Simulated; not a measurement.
# AlO₂ (doublet): PBE, r2SCAN, PBE0, B3LYP, r2SCAN0, wB97M-V, B2PLYP over vertical spin and charge gaps, cc-pVTZ

Aim: run AlO₂ (doublet) with these functionals over vertical spin and charge gaps, and hold them against the top wave-function level at the same points.

Computed with an electronic-structure code, Gaussian basis. Level: cc-pVTZ, all electrons in the functionals, frozen cores in the correlation of double hybrids and RPA.

Plan: PBE, r2SCAN, PBE0, B3LYP, r2SCAN0, wB97M-V, B2PLYP, at charge 0, doublet; charge 0, quartet; charge 1, singlet; charge 1, triplet (not every functional at every point).

7 further runs of the same task are left out: 4 for a known fault of the program, 3 set aside as unsound or not needed.

### Step 1. The system

The geometry is a PBE0/def2-TZVP stationary point (not a proven minimum).

3 atoms, charge 0, spin multiplicity 2.

Atoms are counted from 1 here; the program's logs count them from 0.

Bond lengths: Al1–O2 1.733 Å, O2–O3 1.294 Å. Angles: Al1–O2–O3 180.0°.

No dispersion term is added; wB97M-V holds VV10 nonlocal correlation. B3LYP takes the VWN-RPA correlation.

The geometry shown and the zero of energy belong to the point charge 0, doublet. The yardstick, UCCSDT(Q), and other wave-function levels (R restricted, U unrestricted, valence and pair active spaces) come from earlier runs.

### Step 2. PBE, charge 0, doublet

File in.yaml:

```yaml
crystal:
  periodic: [false, false, false]
  atoms:
    - {symbol: Al, position_ang: [0.000000, 0.000000, 1.586946]}
    - {symbol: O, position_ang: [0.000000, 0.000000, -0.146400]}
    - {symbol: O, position_ang: [0.000000, 0.000000, -1.440545]}
basis:
  gaussian: {orbitals: cc-pVTZ}
magnetization: {spin_polarized: true, initial_magnetization: 1}
hamiltonian: {xc: {name: PBE}}
output: {orbitals: {seedname: orbitals}}
```

The run is started by

```sh
> dft run in.yaml --threads 2 --pin off --events-out ev --progress --plain --max-ram 23808MiB --backend cuda --devices 0, --max-vram 18GiB
```

Standard output (excerpt; [...] marks lines left out):

```text
Functional definition: PBE
  name "PBE"
  cite "Perdew, Burke & Ernzerhof, Phys. Rev. Lett. 77, 3865 (1996) doi:10.1103/PhysRevLett.77.3865"
  parent pbe
[...]
607 factors; their error is unknown
[...]
mean field -10681.75746160 eV, -392.5473463585 hartree, gradient 3.7e-5 eV, S^2 0.752884; 5 other end points of the search recorded, 0 dependent functions left out
reference -10681.75749012 eV, -392.5473474065 hartree; 15, 14 occupied and 79, 80 virtual orbitals, 607 factors
Total energy: -10681.75749012 eV, -392.5473474065 hartree
```

Run time: 2.4 s. Hardware: 1 × H100 (card shared with other runs) with 2 threads of AMD EPYC 7R13, shared host; peak host memory 0.77 GiB.

From the report: ⟨S²⟩ of the determinant 0.753 (pure doublet: 0.75).

### Step 3. PBE, charge 0, quartet

in.yaml: that of step 2 with these lines changed.

```diff
@@ -8,3 +8,3 @@
   gaussian: {orbitals: cc-pVTZ}
-magnetization: {spin_polarized: true, initial_magnetization: 1}
+magnetization: {spin_polarized: true, initial_magnetization: 3}
 hamiltonian: {xc: {name: PBE}}
```

The command is unchanged.

Standard output (excerpt; [...] marks lines left out):

```text
Functional definition: PBE
  name "PBE"
  cite "Perdew, Burke & Ernzerhof, Phys. Rev. Lett. 77, 3865 (1996) doi:10.1103/PhysRevLett.77.3865"
  parent pbe
[...]
607 factors; their error is unknown
[...]
mean field -10678.47285697 eV, -392.4266393648 hartree, gradient 4.3e-6 eV, S^2 3.757204; 15 other end points of the search recorded, 0 dependent functions left out
reference -10678.47288850 eV, -392.4266405233 hartree; 16, 13 occupied and 78, 81 virtual orbitals, 607 factors
Total energy: -10678.47288850 eV, -392.4266405233 hartree
```

Wall time 22 s (1 × H100 (card shared with other runs) with 2 threads of AMD EPYC 7R13, shared host); peak host memory 0.78 GiB.

From the report: ⟨S²⟩ of the determinant 3.757 (pure quartet: 3.75).

From charge 0, doublet: +3.285 eV.

### Step 4. PBE, charge 1, singlet

in.yaml: that of step 3 with these lines changed.

```diff
@@ -8,3 +8,4 @@
   gaussian: {orbitals: cc-pVTZ}
-magnetization: {spin_polarized: true, initial_magnetization: 3}
+total_charge: 1
+magnetization: {spin_polarized: true, initial_magnetization: 0}
 hamiltonian: {xc: {name: PBE}}
```

The run is started by

```sh
> dft run in.yaml --threads 1 --pin off --events-out ev --progress --plain --max-ram 3968MiB --backend cpu
```

Standard output (excerpt; [...] marks lines left out):

```text
Functional definition: PBE
  name "PBE"
  cite "Perdew, Burke & Ernzerhof, Phys. Rev. Lett. 77, 3865 (1996) doi:10.1103/PhysRevLett.77.3865"
  parent pbe
[...]
607 factors; their error is unknown
[...]
mean field -10672.45722881 eV, -392.2055691073 hartree, gradient 2.6e-5 eV, S^2 1.009687; 18 other end points of the search recorded, 0 dependent functions left out
reference -10672.45725945 eV, -392.2055702336 hartree; 14, 14 occupied and 80, 80 virtual orbitals, 607 factors
Total energy: -10672.45725945 eV, -392.2055702336 hartree
```

Wall time 19 s (1 thread of AMD EPYC 7R13, shared host).

From the report: ⟨S²⟩ of the determinant 1.010 (pure singlet: 0.00). The determinant is far from a pure spin state, so its energy mixes those of several spin states (harmless only where they are near-degenerate, as at dissociation).

From charge 0, doublet: +9.300 eV.

### Step 5. PBE, charge 1, triplet

in.yaml: that of step 4 with these lines changed.

```diff
@@ -9,3 +9,3 @@
 total_charge: 1
-magnetization: {spin_polarized: true, initial_magnetization: 0}
+magnetization: {spin_polarized: true, initial_magnetization: 2}
 hamiltonian: {xc: {name: PBE}}
```

The run is started by

```sh
> dft run in.yaml --threads 2 --pin off --events-out ev --progress --plain --max-ram 23808MiB --backend cuda --devices 0, --max-vram 18GiB
```

Standard output (excerpt; [...] marks lines left out):

```text
Functional definition: PBE
  name "PBE"
  cite "Perdew, Burke & Ernzerhof, Phys. Rev. Lett. 77, 3865 (1996) doi:10.1103/PhysRevLett.77.3865"
  parent pbe
[...]
607 factors; their error is unknown
[...]
mean field -10672.72754365 eV, -392.2155029947 hartree, gradient 1.9e-5 eV, S^2 2.011695; 11 other end points of the search recorded, 0 dependent functions left out
reference -10672.72757393 eV, -392.2155041075 hartree; 15, 13 occupied and 79, 81 virtual orbitals, 607 factors
Total energy: -10672.72757393 eV, -392.2155041075 hartree
```

Run time: 19 s. Hardware: 1 × H100 (card shared with other runs) with 2 threads of AMD EPYC 7R13, shared host; peak host memory 0.78 GiB.

From the report: ⟨S²⟩ of the determinant 2.012 (pure triplet: 2.00).

From charge 0, doublet: +9.030 eV.

### Step 6. r2SCAN, charge 0, doublet

File in.yaml:

```yaml
crystal:
  periodic: [false, false, false]
  atoms:
    - {symbol: Al, position_ang: [0.000000, 0.000000, 1.586946]}
    - {symbol: O, position_ang: [0.000000, 0.000000, -0.146400]}
    - {symbol: O, position_ang: [0.000000, 0.000000, -1.440545]}
basis:
  gaussian: {orbitals: cc-pVTZ}
magnetization: {spin_polarized: true, initial_magnetization: 1}
hamiltonian: {xc: {name: r2SCAN}}
output: {forces: true}
```

Same command.

Standard output:

```text
Functional definition: r2SCAN
  name "r2SCAN"
  cite "Furness, Kaplan, Ning, Perdew & Sun, J. Phys. Chem. Lett. 11, 8208 (2020) doi:10.1021/acs.jpclett.0c02405"
  cite "Furness, Kaplan, Ning, Perdew & Sun, J. Phys. Chem. Lett. 11, 9248 (2020) doi:10.1021/acs.jpclett.0c03077"
  parent r2scan
  parameter k0 = 0.174
  parameter k1 = 0.065
  parameter a1 = 4.9479
  exchange = r2scan_x(k0 = k0, k1 = k1, a1 = a1)
  correlation = r2scan_c
607 factors; their error is unknown
mean field evaluation 1: about -10671.9491 eV, gradient 4.9e1 eV
mean field evaluation 2: about -10327.0212 eV, gradient 2.1e2 eV
mean field evaluation 4: about -10685.9022 eV, gradient 1.2e1 eV
mean field evaluation 8: about -10686.6535 eV, gradient 2.4e-1 eV
mean field evaluation 16: about -10686.6427 eV, gradient 2.1e-4 eV
mean field evaluation 32: about -10686.3331 eV, gradient 8.8e0 eV
mean field evaluation 64: about -10684.7870 eV, gradient 5.3e0 eV
mean field -10686.64266383 eV, -392.7268742293 hartree, gradient 1.6e-5 eV, S^2 0.755618; 5 other end points of the search recorded, 0 dependent functions left out
the calculation of the forces begins
reference -10686.64267538 eV, -392.7268746538 hartree; 15, 14 occupied and 79, 80 virtual orbitals, 607 factors
Total energy: -10686.64267538 eV, -392.7268746538 hartree
Atom 0 at     0.000000     0.000000     1.586946 Å, force     0.000000     0.000000     0.279817 eV/Å
Atom 1 at     0.000000     0.000000    -0.146400 Å, force    -0.000000     0.000000     0.391150 eV/Å
Atom 2 at     0.000000     0.000000    -1.440545 Å, force     0.000000    -0.000000    -0.670967 eV/Å
Dipole moment:     0.000000    -0.000000     0.377794 e Å
```

Run time: 2.9 s. Hardware: 1 × H100 (card shared with other runs) with 2 threads of AMD EPYC 7R13, shared host; peak host memory 0.8 GiB.

From the report: ⟨S²⟩ of the determinant 0.756 (pure doublet: 0.75).

### Step 7. r2SCAN, charge 0, quartet

in.yaml: that of step 6 with these lines changed.

```diff
@@ -8,3 +8,3 @@
   gaussian: {orbitals: cc-pVTZ}
-magnetization: {spin_polarized: true, initial_magnetization: 1}
+magnetization: {spin_polarized: true, initial_magnetization: 3}
 hamiltonian: {xc: {name: r2SCAN}}
```

The command is unchanged.

Standard output:

```text
Functional definition: r2SCAN
  name "r2SCAN"
  cite "Furness, Kaplan, Ning, Perdew & Sun, J. Phys. Chem. Lett. 11, 8208 (2020) doi:10.1021/acs.jpclett.0c02405"
  cite "Furness, Kaplan, Ning, Perdew & Sun, J. Phys. Chem. Lett. 11, 9248 (2020) doi:10.1021/acs.jpclett.0c03077"
  parent r2scan
  parameter k0 = 0.174
  parameter k1 = 0.065
  parameter a1 = 4.9479
  exchange = r2scan_x(k0 = k0, k1 = k1, a1 = a1)
  correlation = r2scan_c
607 factors; their error is unknown
mean field evaluation 1: about -10680.5231 eV, gradient 2.8e1 eV
mean field evaluation 2: about -10648.0313 eV, gradient 7.4e1 eV
mean field evaluation 4: about -10682.8723 eV, gradient 1.2e1 eV
mean field evaluation 8: about -10683.3857 eV, gradient 4.5e-2 eV
mean field evaluation 16: about -10683.4362 eV, gradient 1.2e0 eV
mean field evaluation 32: about -10683.3740 eV, gradient 2.2e-1 eV
mean field evaluation 64: about -10683.5316 eV, gradient 1.5e-3 eV
mean field evaluation 96: about -10682.4795 eV, gradient 2.4e-3 eV
mean field evaluation 128: about -10683.3767 eV, gradient 7.4e-2 eV
mean field evaluation 160: about -10683.5391 eV, gradient 8.6e-3 eV
mean field -10683.53166083 eV, -392.6125469778 hartree, gradient 9.3e-6 eV, S^2 3.764579; 9 other end points of the search recorded, 0 dependent functions left out
the calculation of the forces begins
reference -10683.53167533 eV, -392.6125475106 hartree; 16, 13 occupied and 78, 81 virtual orbitals, 607 factors
Total energy: -10683.53167533 eV, -392.6125475106 hartree
Atom 0 at     0.000000     0.000000     1.586946 Å, force     0.000000     0.000000    -0.285620 eV/Å
Atom 1 at     0.000000     0.000000    -0.146400 Å, force    -0.000000    -0.000000     0.581851 eV/Å
Atom 2 at     0.000000     0.000000    -1.440545 Å, force     0.000000    -0.000000    -0.296231 eV/Å
Dipole moment:     0.000000     0.000000     0.512339 e Å
```

Run time: 22 s. Hardware: 1 × H100 (card shared with other runs) with 2 threads of AMD EPYC 7R13, shared host; peak host memory 0.8 GiB.

From the report: ⟨S²⟩ of the determinant 3.765 (pure quartet: 3.75).

From charge 0, doublet: +3.111 eV.

### Step 8. r2SCAN, charge 1, singlet

in.yaml: that of step 7 with these lines changed.

```diff
@@ -8,4 +8,4 @@
   gaussian: {orbitals: cc-pVTZ}
-magnetization: {spin_polarized: true, initial_magnetization: 3}
+total_charge: 1
+magnetization: {spin_polarized: true, initial_magnetization: 0}
 hamiltonian: {xc: {name: r2SCAN}}
-output: {forces: true}
```

The run is started by

```sh
> dft run in.yaml --threads 1 --pin off --events-out ev --progress --plain --max-ram 3968MiB --backend cpu
```

Standard output (excerpt; [...] marks lines left out):

```text
Functional definition: r2SCAN
  name "r2SCAN"
  cite "Furness, Kaplan, Ning, Perdew & Sun, J. Phys. Chem. Lett. 11, 8208 (2020) doi:10.1021/acs.jpclett.0c02405"
  cite "Furness, Kaplan, Ning, Perdew & Sun, J. Phys. Chem. Lett. 11, 9248 (2020) doi:10.1021/acs.jpclett.0c03077"
  parent r2scan
[...]
607 factors; their error is unknown
[...]
mean field -10677.22396266 eV, -392.3807433452 hartree, gradient 1.7e-5 eV, S^2 1.025324; 19 other end points of the search recorded, 0 dependent functions left out
reference -10677.22397493 eV, -392.3807437962 hartree; 14, 14 occupied and 80, 80 virtual orbitals, 607 factors
Total energy: -10677.22397493 eV, -392.3807437962 hartree
```

It took 42 s on 1 thread of AMD EPYC 7R13, shared host.

From the report: ⟨S²⟩ of the determinant 1.025 (pure singlet: 0.00). The determinant is far from a pure spin state, so its energy mixes those of several spin states (harmless only where they are near-degenerate, as at dissociation).

From charge 0, doublet: +9.419 eV.

### Step 9. r2SCAN, charge 1, triplet

in.yaml: that of step 8 with these lines changed.

```diff
@@ -9,3 +9,4 @@
 total_charge: 1
-magnetization: {spin_polarized: true, initial_magnetization: 0}
+magnetization: {spin_polarized: true, initial_magnetization: 2}
 hamiltonian: {xc: {name: r2SCAN}}
+output: {forces: true}
```

The run is started by

```sh
> dft run in.yaml --threads 2 --pin off --events-out ev --progress --plain --max-ram 23808MiB --backend cuda --devices 0, --max-vram 18GiB
```

Standard output:

```text
Functional definition: r2SCAN
  name "r2SCAN"
  cite "Furness, Kaplan, Ning, Perdew & Sun, J. Phys. Chem. Lett. 11, 8208 (2020) doi:10.1021/acs.jpclett.0c02405"
  cite "Furness, Kaplan, Ning, Perdew & Sun, J. Phys. Chem. Lett. 11, 9248 (2020) doi:10.1021/acs.jpclett.0c03077"
  parent r2scan
  parameter k0 = 0.174
  parameter k1 = 0.065
  parameter a1 = 4.9479
  exchange = r2scan_x(k0 = k0, k1 = k1, a1 = a1)
  correlation = r2scan_c
607 factors; their error is unknown
mean field evaluation 1: about -10639.5849 eV, gradient 8.5e1 eV
mean field evaluation 2: about -10160.3946 eV, gradient 2.3e2 eV
mean field evaluation 4: about -10580.5031 eV, gradient 1.1e2 eV
mean field evaluation 8: about -10677.1402 eV, gradient 6.2e0 eV
mean field evaluation 16: about -10677.4027 eV, gradient 9.3e-1 eV
mean field evaluation 32: about -10677.0868 eV, gradient 1.3e-1 eV
mean field evaluation 64: about -10677.3572 eV, gradient 7.1e-4 eV
mean field evaluation 96: about -10677.4044 eV, gradient 1.9e0 eV
mean field -10677.52790692 eV, -392.3919130908 hartree, gradient 2.5e-5 eV, S^2 2.035128; 11 other end points of the search recorded, 0 dependent functions left out
the calculation of the forces begins
reference -10677.52791887 eV, -392.3919135300 hartree; 15, 13 occupied and 79, 81 virtual orbitals, 607 factors
WARN: the results are in doubt because the forces break the atoms' symmetry
Total energy: -10677.52791887 eV, -392.3919135300 hartree
Atom 0 at     0.000000     0.000000     1.586946 Å, force     0.169024     0.429388     2.040402 eV/Å
Atom 1 at     0.000000     0.000000    -0.146400 Å, force    -0.395411    -1.004500    -4.412872 eV/Å
Atom 2 at     0.000000     0.000000    -1.440545 Å, force     0.226387     0.575112     2.372469 eV/Å
Dipole moment:    -0.030228    -0.076793     0.661212 e Å
In doubt: the forces break the atoms' symmetry
```

Run time: 23 s. Hardware: 1 × H100 (card shared with other runs) with 2 threads of AMD EPYC 7R13, shared host; peak host memory 0.8 GiB.

From the report: ⟨S²⟩ of the determinant 2.035 (pure triplet: 2.00). The program marks this result as in doubt; its last lines say why.

From charge 0, doublet: +9.115 eV.

### Step 10. PBE0, charge 0, doublet

in.yaml: that of step 9 with these lines changed.

```diff
@@ -8,5 +8,4 @@
   gaussian: {orbitals: cc-pVTZ}
-total_charge: 1
-magnetization: {spin_polarized: true, initial_magnetization: 2}
-hamiltonian: {xc: {name: r2SCAN}}
-output: {forces: true}
+magnetization: {spin_polarized: true, initial_magnetization: 1}
+hamiltonian: {xc: {name: PBE0}}
+output: {forces: true, orbitals: {seedname: orbitals}}
```

Launched as before.

Standard output (excerpt; [...] marks lines left out):

```text
Functional definition: PBE0
  name "PBE0"
  cite "Adamo & Barone, J. Chem. Phys. 110, 6158 (1999) doi:10.1063/1.478522"
  cite "Perdew, Burke & Ernzerhof, Phys. Rev. Lett. 77, 3865 (1996) doi:10.1103/PhysRevLett.77.3865"
  parent pbe
[...]
619 factors; their error is unknown
[...]
mean field -10681.92863990 eV, -392.5536370450 hartree, gradient 3.9e-5 eV, S^2 0.754163; 2 other end points of the search recorded, 0 dependent functions left out
[...]
reference -10681.92866134 eV, -392.5536378328 hartree; 15, 14 occupied and 79, 80 virtual orbitals, 619 factors
Total energy: -10681.92866134 eV, -392.5536378328 hartree
Atom 0 at     0.000000     0.000000     1.586946 Å, force     0.000000    -0.000000     0.200130 eV/Å
Atom 1 at     0.000000     0.000000    -0.146400 Å, force    -0.000000     0.000000    -0.124191 eV/Å
Atom 2 at     0.000000     0.000000    -1.440545 Å, force     0.000000    -0.000000    -0.075940 eV/Å
Dipole moment:     0.000000    -0.000000     0.431943 e Å
```

It took 2.3 s on 1 × H100 (card shared with other runs) with 2 threads of AMD EPYC 7R13, shared host; peak host memory 0.8 GiB.

From the report: ⟨S²⟩ of the determinant 0.754 (pure doublet: 0.75).

### Step 11. PBE0, charge 0, quartet

in.yaml: that of step 10 with these lines changed.

```diff
@@ -8,3 +8,3 @@
   gaussian: {orbitals: cc-pVTZ}
-magnetization: {spin_polarized: true, initial_magnetization: 1}
+magnetization: {spin_polarized: true, initial_magnetization: 3}
 hamiltonian: {xc: {name: PBE0}}
```

The command is unchanged.

Standard output (excerpt; [...] marks lines left out):

```text
Functional definition: PBE0
  name "PBE0"
  cite "Adamo & Barone, J. Chem. Phys. 110, 6158 (1999) doi:10.1063/1.478522"
  cite "Perdew, Burke & Ernzerhof, Phys. Rev. Lett. 77, 3865 (1996) doi:10.1103/PhysRevLett.77.3865"
  parent pbe
[...]
619 factors; their error is unknown
[...]
mean field -10678.63583321 eV, -392.4326286310 hartree, gradient 7.8e-6 eV, S^2 3.757742; 2 other end points of the search recorded, 0 dependent functions left out
[...]
reference -10678.63585869 eV, -392.4326295675 hartree; 16, 13 occupied and 78, 81 virtual orbitals, 619 factors
Total energy: -10678.63585869 eV, -392.4326295675 hartree
Atom 0 at     0.000000     0.000000     1.586946 Å, force     0.000000    -0.000000    -0.488692 eV/Å
Atom 1 at     0.000000     0.000000    -0.146400 Å, force    -0.000000     0.000000     0.261003 eV/Å
Atom 2 at     0.000000     0.000000    -1.440545 Å, force     0.000000    -0.000000     0.227689 eV/Å
Dipole moment:     0.000000     0.000000     0.548469 e Å
```

It took 4.7 s on 1 × H100 (card shared with other runs) with 2 threads of AMD EPYC 7R13, shared host; peak host memory 0.8 GiB.

From the report: ⟨S²⟩ of the determinant 3.758 (pure quartet: 3.75).

From charge 0, doublet: +3.293 eV.

### Step 12. PBE0, charge 1, singlet

in.yaml: that of step 11 with these lines changed.

```diff
@@ -8,4 +8,5 @@
   gaussian: {orbitals: cc-pVTZ}
-magnetization: {spin_polarized: true, initial_magnetization: 3}
+total_charge: 1
+magnetization: {spin_polarized: true, initial_magnetization: 0}
 hamiltonian: {xc: {name: PBE0}}
-output: {forces: true, orbitals: {seedname: orbitals}}
+output: {orbitals: {seedname: orbitals}}
```

The run is started by

```sh
> dft run in.yaml --threads 1 --pin off --events-out ev --progress --plain --max-ram 3968MiB --backend cpu
```

Standard output (excerpt; [...] marks lines left out):

```text
Functional definition: PBE0
  name "PBE0"
  cite "Adamo & Barone, J. Chem. Phys. 110, 6158 (1999) doi:10.1063/1.478522"
  cite "Perdew, Burke & Ernzerhof, Phys. Rev. Lett. 77, 3865 (1996) doi:10.1103/PhysRevLett.77.3865"
  parent pbe
[...]
619 factors; their error is unknown
[...]
mean field -10672.27774914 eV, -392.1989733512 hartree, gradient 2.3e-5 eV, S^2 1.026649; 16 other end points of the search recorded, 0 dependent functions left out
reference -10672.27777249 eV, -392.1989742093 hartree; 14, 14 occupied and 80, 80 virtual orbitals, 619 factors
Total energy: -10672.27777249 eV, -392.1989742093 hartree
```

Wall time 26 s (1 thread of AMD EPYC 7R13, shared host).

From the report: ⟨S²⟩ of the determinant 1.027 (pure singlet: 0.00). The determinant is far from a pure spin state, so its energy mixes those of several spin states (harmless only where they are near-degenerate, as at dissociation).

From charge 0, doublet: +9.651 eV.

### Step 13. PBE0, charge 1, triplet

in.yaml: that of step 12 with these lines changed.

```diff
@@ -9,4 +9,4 @@
 total_charge: 1
-magnetization: {spin_polarized: true, initial_magnetization: 0}
+magnetization: {spin_polarized: true, initial_magnetization: 2}
 hamiltonian: {xc: {name: PBE0}}
-output: {orbitals: {seedname: orbitals}}
+output: {forces: true, orbitals: {seedname: orbitals}}
```

The run is started by

```sh
> dft run in.yaml --threads 2 --pin off --events-out ev --progress --plain --max-ram 23808MiB --backend cuda --devices 0, --max-vram 18GiB
```

Standard output (excerpt; [...] marks lines left out):

```text
Functional definition: PBE0
  name "PBE0"
  cite "Adamo & Barone, J. Chem. Phys. 110, 6158 (1999) doi:10.1063/1.478522"
  cite "Perdew, Burke & Ernzerhof, Phys. Rev. Lett. 77, 3865 (1996) doi:10.1103/PhysRevLett.77.3865"
  parent pbe
[...]
619 factors; their error is unknown
[...]
mean field -10672.60292494 eV, -392.2109233413 hartree, gradient 1.3e-5 eV, S^2 2.025973; 8 other end points of the search recorded, 0 dependent functions left out
[...]
WARN: the results are in doubt because the forces break the atoms' symmetry
Total energy: -10672.60294735 eV, -392.2109241652 hartree
Atom 0 at     0.000000     0.000000     1.586946 Å, force    -0.413260     0.026194     3.236600 eV/Å
Atom 1 at     0.000000     0.000000    -0.146400 Å, force     0.966769    -0.061279    -7.273564 eV/Å
Atom 2 at     0.000000     0.000000    -1.440545 Å, force    -0.553510     0.035084     4.036964 eV/Å
Dipole moment:     0.070139    -0.004446     0.460789 e Å
In doubt: the forces break the atoms' symmetry
```

It took 24 s on 1 × H100 (card shared with other runs) with 2 threads of AMD EPYC 7R13, shared host; peak host memory 0.8 GiB.

From the report: ⟨S²⟩ of the determinant 2.026 (pure triplet: 2.00). Mind the lines of doubt at the end of the log.

From charge 0, doublet: +9.326 eV.

[end of part 1 of 3]
